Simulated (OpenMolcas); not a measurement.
**One shape, several levels: OH (SMILES [OH])**

Aim: a comparison of 6 runs (UHF/3-21G, UHF/aug-cc-pVTZ, UB3LYP/6-31G*, U-r2SCAN/aug-cc-pVTZ, UBLYP/aug-cc-pVTZ, UPBE/aug-cc-pVTZ) of OH. 

Program for the calculation: OpenMolcas 26.06.

**What is known from experiment.**

The best established values for the free radical concern the A ²Σ⁺–X ²Π transition. Comb-referenced laser-induced fluorescence on a cold molecular beam puts the v = 0 origin of A at 971954529.2 MHz for ¹⁶OH and at 973940524.8 MHz for ¹⁶OD, the latter with errors of 0.021 and 0.062 MHz [1]. These are origins of an effective Hamiltonian written in N². The stretch is softer in A than in X, so zero-point energy lowers the origin by roughly 280 cm⁻¹ in OH and 200 cm⁻¹ in OD relative to the difference between the potential minima.

For OD, a fit to earlier term values gives 32528.873 cm⁻¹, counted from the lowest X level [2]. This is about 42 cm⁻¹ above the beam value because the zero of energy differs.

The rotational constants of A (v = 0) are 508601.5809 ± 0.0053 MHz for OH and 271124.841 ± 0.013 MHz for OD [1]. For X (v = 0), a global fit from earlier work gives 555661.4693 and 296158.6891 MHz [1], while another set based on earlier data has 18.5504 and 9.8831 cm⁻¹ [2]. The two OH values differ by about 0.016 cm⁻¹, probably through the form of the Hamiltonian. The spin-orbit constant of X in OH, also from earlier data, is −139.0746 cm⁻¹ [2].

Hyperfine constants of A (v = 0) come from fits that join the beam lines to earlier splittings. For the proton, b_F is 772.077 ± 0.026 MHz and c is 161.732 ± 0.068 MHz; for the deuteron they are 118.468 ± 0.020 and 24.863 ± 0.056 MHz, with eQq₀ = 0.277 ± 0.026 MHz [1]. The ratios of H to D, near 6.5, are those expected from the nuclear moments.

The D ²Σ⁻ state was measured by vacuum-ultraviolet Fourier-transform absorption in discharges through water vapour and helium. Counted from the lowest X level, its v = 0 and v = 1 origins are 81798.3457 ± 0.0084 and 84361.745 ± 0.033 cm⁻¹ in OH, and 81904.8700 ± 0.0092 and 83813.5024 ± 0.0059 cm⁻¹ in OD [2]. The vibrational intervals are thus 2563.40 and 1908.63 cm⁻¹. In OD, B is 8.22893 ± 0.00045 cm⁻¹ for v = 0 and 8.0568 ± 0.0059 cm⁻¹ for v = 1 [2].

Matrix values are less direct. The OH stretch lies at 3548.5 cm⁻¹ in irradiated, carbon-doped solid argon at 10 K [4]. A harmonic frequency for the free radical should be roughly 190 cm⁻¹ higher, mostly through anharmonicity, with some 20 cm⁻¹ due to the matrix. In solid neon at 7 K, OH from photolysed trace water shows sharp lines at 308 and 283 nm [3], which match the 0–0 and 1–0 bands of A–X.

The most doubtful value for structural comparison is B = 15.201 ± 0.014 cm⁻¹ for D (v = 0) in OH, a locally perturbed level fitted with higher-order terms [2]. It is about two per cent below what mass scaling from OD gives.

Sources

[1] "Precision spectra of $A\, ^2\Sigma^+,v'=0 \leftarrow X\, ^2\Pi_{3/2},v''=0,J''=3/2$ transitions in $^{16}$OH and $^{16}$OD" (2018, arXiv:1805.10194)
[2] "High-resolution one-photon absorption spectroscopy of the $D\,{}^2\Sigma^- \leftarrow X\,{}^2\Pi$ system of radical OH and OD" (2017, arXiv:1709.02509)
[3] "Can neutral and ionized PAHs be carriers of the UV extinction bump and the diffuse interstellar bands?" (2011, arXiv:1108.2972)
[4] "Laboratory experiments on the low temperature formation of carbonaceous grains in the ISM" (2017, arXiv:1710.08445)

This is context; the session makes no direct comparison.

### 1 Starting point

OH: 2 atoms, total charge 0, spin state doublet. As SMILES, `[OH]`. The coordinates come from a PBE0-D4/def2-TZVP relaxation.

Bond lengths: O1–H2 0.973 Å.

### 2 Energy and gradient at UHF/3-21G (run 1)

Input file mol.xyz:

```xyz
2

O      0.415880    -0.133150     0.214550
H     -0.415880     0.133150    -0.214550
```

Input file job.inp:

```
&GATEWAY
  BasLib=$CurrDir
  Coord=mol.xyz
  Basis=3-21G
  Group=NoSym

&SEWARD

&SCF
  UHF
  Spin=2
  Thresholds=1e-10 1e-07 1e-07 1e-05
  PrOrbitals=0

&ALASKA
```

The basis set 3-21G is read from a file made from the Basis Set Exchange's data (not shown).

The run is started by

```console
$ export MOLCAS_MEM=1860
$ pymolcas job.inp > job.log
```

Standard output:

```text
--- Start Module: gateway ---
[...]
--- Stop Module: gateway /rc=_RC_ALL_IS_WELL_ ---
[...]
      Basis functions           11
[...]
--- Start Module: scf ---
[...]
       Convergence after  11 Iterations
[...]
::    Total SCF energy                                -74.9700898954
[...]
      Total spin, S                                     0.5015739066
[...]
      Total electronic charge=    9.000000
      Total            charge=   -0.000000
[...]
      Dipole Moment (debye):
      Origin of the operator (angstrom)=    0.3666   -0.1174    0.1891
                   X= -1.6980E+00               Y=  5.4365E-01               Z= -8.7601E-01           Total=  1.9865E+00
      Quadrupole Moment (debye*angstrom):
[...]
--- Stop Module: scf /rc=_RC_ALL_IS_WELL_ ---
--- Start Module: alaska ---
[...]
 *              Molecular gradients               *
 **************************************************
  Irreducible representation: a
 ------------------------------------------------------------------------------------------
                              X                       Y                       Z
 ------------------------------------------------------------------------------------------
  O1               -1.00063555956011E-02    3.20367954110512E-03   -5.16221889255908E-03
  H2                1.00063555956011E-02   -3.20367954110512E-03    5.16221889255908E-03
 ------------------------------------------------------------------------------------------
--- Stop Module: alaska /rc=_RC_ALL_IS_WELL_ ---
[...]
```

Wall time 1.7 s (1 thread of Arm Neoverse V2, shared host); peak memory 0.37 GiB.

### 3 Energy and gradient at UHF/aug-cc-pVTZ (run 2)

mol.xyz is that of step 2.

Input file mol.inp:

```
&gateway
 baslib=$CurrDir
 coord=mol.xyz
 basis=aug-cc-pVTZ
 group=NoSym

&seward

&scf
 uhf
 spin=2
 thresholds=1e-10 1e-07 1e-07 1e-05
 prorbitals=1 1

&alaska
```

The basis set aug-cc-pVTZ is read from a file made from the Basis Set Exchange's data (not shown).

The run is started by

```console
$ export MOLCAS_MEM=1860
$ pymolcas mol.inp > mol.log
```

Standard output:

```text
--- Start Module: gateway ---
[...]
--- Stop Module: gateway /rc=_RC_ALL_IS_WELL_ ---
[...]
      Basis functions           69
[...]
--- Start Module: scf ---
[...]
       Convergence after  13 Iterations
[...]
::    Total SCF energy                                -75.4215144913
[...]
      Total spin, S                                     0.5035588288
[...]
      Total electronic charge=    9.000000
      Total            charge=   -0.000000
[...]
      Dipole Moment (debye):
      Origin of the operator (angstrom)=    0.3666   -0.1174    0.1891
                   X= -1.5076E+00               Y=  4.8268E-01               Z= -7.7776E-01           Total=  1.7637E+00
      Quadrupole Moment (debye*angstrom):
[...]
--- Stop Module: scf /rc=_RC_ALL_IS_WELL_ ---
[...]
--- Start Module: alaska ---
[...]
 *              Molecular gradients               *
 **************************************************
  Irreducible representation: a
 ------------------------------------------------------------------------------------------
                              X                       Y                       Z
 ------------------------------------------------------------------------------------------
  O1                1.87166103906067E-02   -5.99239365559989E-03    9.65578714865600E-03
  H2               -1.87166103906049E-02    5.99239365559967E-03   -9.65578714865512E-03
 ------------------------------------------------------------------------------------------
--- Stop Module: alaska /rc=_RC_ALL_IS_WELL_ ---
[...]
```

It took 3.6 s on 1 thread of Arm Neoverse V2, shared host; peak memory 0.41 GiB.

### 4 Energy and gradient at UB3LYP/6-31G(d) (spherical functions) (run 3)

Input file run.input:

```
* HO Kohn-Sham DFT

&GATEWAY
  BasLib=$CurrDir
  Coord
  2
  bohr
  O      0.78589930    -0.25161703     0.40544074
  H     -0.78589930     0.25161703    -0.40544074
  Basis=6-31Gs
  Group=NoSym

&SEWARD
  GridInput
  Grid=UltraFine
  End of Grid

&SCF
  UHF
  Spin=2
  KSDFT=B3LYP
  Thresholds=1e-10 1e-07 1e-07 1e-05
  PrOrbitals=1 2

&ALASKA
```

The basis set 6-31G* is read from a file made from the Basis Set Exchange's data (not shown).

The run is started by

```console
$ export MOLCAS_MEM=1860
$ pymolcas run.input > run.log
```

Standard output:

```text
--- Start Module: gateway ---
[...]
--- Stop Module: gateway /rc=_RC_ALL_IS_WELL_ ---
[...]
      Basis functions           16
[...]
--- Start Module: scf ---
[...]
       Convergence after  10 Iterations
[...]
::    Total KS-DFT energy                             -75.7214526487
[...]
      Total spin, S                                     0.5009519589
[...]
      Total electronic charge=    9.000000
      Total            charge=   -0.000000
[...]
      Dipole Moment (debye):
      Origin of the operator (angstrom)=    0.3666   -0.1174    0.1891
                   X= -1.5031E+00               Y=  4.8125E-01               Z= -7.7547E-01           Total=  1.7585E+00
      Quadrupole Moment (debye*angstrom):
[...]
--- Stop Module: scf /rc=_RC_ALL_IS_WELL_ ---
[...]
--- Start Module: alaska ---
[...]
 *              Molecular gradients               *
 **************************************************
  Irreducible representation: a
 ------------------------------------------------------------------------------------------
                              X                       Y                       Z
 ------------------------------------------------------------------------------------------
  O1               -8.06929014913838E-03    2.58349997454999E-03   -4.16289843919815E-03
  H2                8.06929014913749E-03   -2.58349997455021E-03    4.16289843919859E-03
 ------------------------------------------------------------------------------------------
--- Stop Module: alaska /rc=_RC_ALL_IS_WELL_ ---
[...]
```

Run time: 3.6 s. Hardware: 1 thread of Arm Neoverse V2, shared host; peak memory 0.37 GiB.

Runs 4 to 5 aren't shown in full; the table further down has their settings and results.

### 5 Energy and gradient at UPBE/aug-cc-pVTZ (run 6)

Input file mol.input:

```
&GATEWAY
 BasLib
 $CurrDir
 Coord
 2
 bohr
 O      0.78589930    -0.25161703     0.40544074
 H     -0.78589930     0.25161703    -0.40544074
 Basis
 aug-cc-pVTZ
 Group
 NoSym

&SEWARD
 GridInput
 Grid=UltraFine
 End of Grid

&SCF
 UHF
 Spin
 2
 KSDFT
 PBE
 Thresholds
 1e-10 1e-07 1e-07 1e-05
 PrOrbitals
 1 2

&ALASKA
```

The basis set aug-cc-pVTZ is read from a file made from the Basis Set Exchange's data (not shown).

The run is started by

```console
$ export MOLCAS_MEM=1860
$ pymolcas mol.input > mol.log
```

Standard output:

```text
--- Start Module: gateway ---
[...]
--- Stop Module: gateway /rc=_RC_ALL_IS_WELL_ ---
[...]
      Basis functions           69
[...]
--- Start Module: scf ---
[...]
       Convergence after  11 Iterations
[...]
::    Total KS-DFT energy                             -75.6824677011
[...]
      Total spin, S                                     0.5011585637
[...]
      Total electronic charge=    9.000000
      Total            charge=   -0.000000
[...]
      Dipole Moment (debye):
      Origin of the operator (angstrom)=    0.3666   -0.1174    0.1891
                   X= -1.3652E+00               Y=  4.3710E-01               Z= -7.0432E-01           Total=  1.5972E+00
      Quadrupole Moment (debye*angstrom):
[...]
--- Stop Module: scf /rc=_RC_ALL_IS_WELL_ ---
[...]
--- Start Module: alaska ---
[...]
 *              Molecular gradients               *
 **************************************************
  Irreducible representation: a
 ------------------------------------------------------------------------------------------
                              X                       Y                       Z
 ------------------------------------------------------------------------------------------
  O1               -8.83435657612663E-03    2.82844705862484E-03   -4.55759162472114E-03
  H2                8.83435657612397E-03   -2.82844705862417E-03    4.55759162472158E-03
 ------------------------------------------------------------------------------------------
--- Stop Module: alaska /rc=_RC_ALL_IS_WELL_ ---
[...]
```

Run time: 9.3 s. Hardware: 1 thread of Arm Neoverse V2, shared host; peak memory 0.41 GiB.

### 6 All runs side by side

```csv
run,level,integration grid,energy (Eh),dipole moment (D),HOMO energy (eV),LUMO energy (eV),wall time
1,UHF/3-21G,–,-74.970090,1.99,-13.11,4.80,1.7 s
2,UHF/aug-cc-pVTZ,–,-75.421514,1.76,-13.97,0.81,3.6 s
3,UB3LYP/6-31G* (spherical functions),UltraFine,-75.721453,1.76,-8.20,-4.16,3.6 s
4,U-r2SCAN/aug-cc-pVTZ,UltraFine,-75.729384,1.64,-7.74,-5.40,47 s
5,UBLYP/aug-cc-pVTZ,UltraFine,-75.755675,1.60,-7.37,-6.54,9.9 s
6,UPBE/aug-cc-pVTZ,UltraFine,-75.682468,1.60,-7.38,-6.46,9.3 s
```

### 7 Outcome

| quantity | value |
| --- | --- |
| run 6: total energy | -75.68247 Eh |
| run 6: dipole moment | 1.60 D |
| run 6: HOMO energy (highest over α and β) | -7.38 eV |
| run 6: LUMO energy (lowest over α and β) | -6.46 eV |
| run 6: ⟨S²⟩ | 0.752 |
| run 6: largest force on an atom | 0.531 eV/Å |

**Reading.** The dipole moment (its size) runs from 1.60 D (UPBE/aug-cc-pVTZ) to 1.99 D (UHF/3-21G). The two ends differ in method and basis. Totals of different functionals can't be ranked against each other. All runs together took 76 s, the longest 47 s.
